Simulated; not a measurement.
**Question.** FeSi in space group P2_13 (No. 198; Fe on 4a, Si on 4a) is relaxed with plane-wave PAW LDA. What lattice parameters of the conventional cell result?

**Answer.** a = 4.369 Å.

**Question.** Give the free coordinates with the occupied sites.

**Answer.** In one choice of origin and axes:

| atom | site | symmetry | x | y | z |
|---|---|---|---|---|---|
| Fe | 4a | .3. | 0.1368 | 0.1368 | 0.1368 |
| Si | 4a | .3. | 0.8408 | 0.8408 | 0.8408 |

**Question.** Is it a metal or does it have a gap at this level?

**Answer.** A gap of 0.12 eV, indirect.

Measured, for comparison: gap (eV) 0.05 [indirect, transport; temperature not stated; as given in Jan M Tomczak, Journal of Physics Condensed Matter (2018), arXiv:1802.07220] against 0.12. The calculation is for a static lattice.

The LDA relaxation kept the symmetry of its start. The run is not spin-polarised.

Potentials: the later of the program's two PAW sets.
